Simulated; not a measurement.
Ba (bcc, W type): values from a third-order Birch-Murnaghan fit to a volume scan beside measured ones. Computed values: PBEsol (plane waves to 420 eV, PAW, scalar-relativistic). Ba was relaxed with its symmetry unable to fall. The relaxation of Ba began in Cmcm and ended in this group.

```tsv
quantity	reference	kind
Lattice constant a (Å)	4.995	measured, corrected to the static lattice
Bulk modulus B₀ (GPa)	9.34	measured, corrected to the static lattice
```

References as given in: Gábor I. Csonka, John P. Perdew, Adrienn Ruzsinszky et al., Physical Review B (2009), arXiv:0903.4037; H. Levämäki, M. P. J. Punkkinen, K. Kokko et al., Physical Review B (2014), arXiv:1402.3671.

Question: Estimate the PBEsol values and the sign and size of each difference.

Answer: 
```json
[
 {"quantity": "Lattice constant a (Å)", "PBEsol": "4.880", "difference": "-2.3 %"},
 {"quantity": "Bulk modulus B₀ (GPa)", "PBEsol": "9.2", "difference": "-1.2 %"}
]
```

PBEsol underestimates the lattice constant a by 2.3 %. For the bulk modulus B₀ it lies 1.2 % below the reference.

(Under strain, the slope of the energy per volume gives the stress and its curvature an elastic modulus.)
